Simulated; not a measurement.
Q: Rh (fcc (Cu type), Fm-3m) is relaxed with the unnamed program at the PBE+D3(BJ) level (PAW). What lattice parameters of the conventional cell result?

A: a = 3.793 Å.

Measured, for comparison: a (Å) 3.794 [static lattice; 0 K; as given in Daniel Mejia-Rodriguez, S. B. Trickey, Physical review. B. (2018), arXiv:1807.09216] against 3.793. The calculation is for a static lattice.

Symmetry was held in the PBE+D3(BJ) relaxation. No spin polarisation was allowed. The pairwise dispersion correction was not fitted to metals.

Potentials: the earlier of the program's two PAW sets.
